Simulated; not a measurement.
ZnCu (CsCl type, Pm-3m), DFT-r²SCAN with PAW potentials, all energies at zero smearing, with the estimated change up to a 700 eV cutoff added, with one set of potentials and settings (totals compare only within such a set). Cell of 2 atoms (1 Cu, 1 Zn): -9957.131 eV.

```tsv
element	reference phase	E (eV/atom)
Cu	Fm-3m, 1 atoms in the cell	-6631.2396
Zn	P6_3/mmc, 2 atoms in the cell	-3325.6729
```

Formation energy per atom, worked out: (-9957.131 − 1×(-6631.2396) − 1×(-3325.6729))/2 = -0.109 eV/atom (-11 kJ per mol of atoms), at 0 K, without zero-point energy or fitted corrections.

Measured, for comparison: ΔH_f (eV/atom) -0.12 [temperature not stated; as given in Niraj K. Nepal, Santosh Adhikari, Bimal Neupane et al., Physical review. B. (2020), arXiv:2007.11150] against -0.11. The calculation is for a static lattice.

The cell was relaxed with r²SCAN under the symmetry of its start; of distortions, only those at the zone centre were tested. The run is not spin-polarised. The references are the lowest solids computed at this level, not always the standard phases.

Potentials: the later of the program's two PAW sets.
